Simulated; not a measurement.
We consider PtS (P4₂/mmc, No. 131), described by r²SCAN+rVV10 (PAW).

Settings: plane-wave cutoff 500 eV, 12×12×8 k mesh (along the axes of the cell as run), Fermi–Dirac smearing 0.05 eV, scalar-relativistic PAW data made under PBE.

Cell (relaxed at this level):

```yaml
crystal:
  lattice:
    - [3.47347, 0.00000, 0.00000]
    - [0.00000, 3.47347, 0.00000]
    - [0.00000, 0.00000, 6.11708]
  atoms:
    - { symbol: Pt, position: [0.50000, 0.00000, 0.50000] }
    - { symbol: Pt, position: [0.00000, 0.50000, 0.00000] }
    - { symbol: S, position: [0.00000, 0.00000, 0.75000] }
    - { symbol: S, position: [0.00000, 0.00000, 0.25000] }
```

Problem. Give the computed band gap.

Solution. 
- band gap: 0.81 eV (on the SCF k mesh)

Measured, for comparison: band gap 0.8 eV (room temperature, not corrected to a static lattice; as tabulated in Setten et al. (2017), arXiv:1709.07349).

Spin–orbit coupling is not included.
